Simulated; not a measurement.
## Li: computed property card

Li:
```xyz
8
Lattice="-3.4772 3.4772 3.4772 3.4772 -3.4772 3.4772 3.4772 3.4772 -3.4772" Properties=species:S:1:pos:R:3 pbc="T T T"
Li     1.7382    -1.7382     1.7390
Li     0.0004     3.4776    -0.0004
Li     1.7390     1.7382    -1.7382
Li     3.4768     3.4768     3.4768
Li     1.7382     1.7382     1.7382
Li     3.4776    -0.0004     0.0004
Li    -1.7382     1.7390     1.7382
Li    -0.0004     0.0004     3.4776
```

Space group Im-3m (No. 229), bcc (W type); conventional cell a = b = c = 3.477 Å, α = β = γ = 90.00°.

Method: r²SCAN in a plane-wave PAW code. Structure relaxed to zero pressure with the same functional. Other levels are named where they apply.

### Cell and energy

```
Property              Value
---------------  ----------
Volume per atom    21.02 Å³
Density          0.55 g/cm³
```

### Electronic structure

```
Item                                                                        Result
------------------------------------  --------------------------------------------
Electronic character                                             metallic (no gap)
Density of states at the Fermi level  0.39 states/eV per atom (mean over ±0.08 eV)
```

### Mechanics

```
Property                                                            Result
----------------------------------  --------------------------------------
Bulk modulus (Birch–Murnaghan fit)                                13.1 GPa
Pressure derivative B′                                                 3.3
Mechanical stability                stable (all eigenvalues of C positive)
```

### Phonons

```
Item                                            Value
-----------------------------  ----------------------
Highest zone-centre frequency                41.1 meV
Zone-centre stability          no imaginary mode at Γ
```

Measured values beside these (the calculation is for a static lattice, so differences also hold thermal and zero-point effects unless the basis says static lattice):

| quantity | measured | r²SCAN | basis and source |
|---|---|---|---|
| a (Å) | 3.449 | 3.477 | static lattice; 0 K; as given in Gábor I. Csonka, John P. Perdew, Adrienn Ruzsinszky et al., Physical Review B (2009), arXiv:0903.4037 |
| B₀ (GPa) | 13.8 | 13.1 | static lattice; 0 K; corrected for temperature and zero-point phonon effects; as given in H. Levämäki, M. P. J. Punkkinen, K. Kokko et al., Physical Review B (2014), arXiv:1402.3671 |

The cell was relaxed with r²SCAN under the symmetry of its start. As this level gives no gap, phonon frequencies hold no LO–TO term and depend on the k-mesh and smearing (Fermi–Dirac, 0.1 eV here). Point labels and valley counts follow the cell and symmetry of the run, lower than the named group.

Potentials: the later of the program's two PAW sets.
